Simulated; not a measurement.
```yaml
crystal:
  lattice:
    - [0.00000, 3.07867, 3.07867]
    - [3.07867, 0.00000, 3.07867]
    - [3.07867, 3.07867, 0.00000]
  atoms:
    - { symbol: Sb, position: [0.25000, 0.25000, 0.25000] }
    - { symbol: Al, position: [0.00000, 0.00000, 0.00000] }
```

Dynamical quadrupoles are not included, which affects long acoustic waves in this non-centrosymmetric crystal.

Q: Estimate the lattice thermal conductivity at 300 K from the linearised phonon Boltzmann equation (three-phonon plus isotope scattering), DFT at the PBEsol level (third-order constants from a 54-atom supercell out to 5.6 Å, harmonic mesh 6×6×6, k mesh 6×6×6, scattering mesh 15×15×15).

A: κ = 90 W/(m K). The result is for a perfect infinite crystal and omits four-phonon processes.

Computed at 300 K against measurement: lattice thermal conductivity 90 computed, 56 measured W/(m K) (+60 %; Cormac Toher, Corey Oses, Jose J. Plata et al., Physical Review Materials (2017), arXiv:1611.05714).
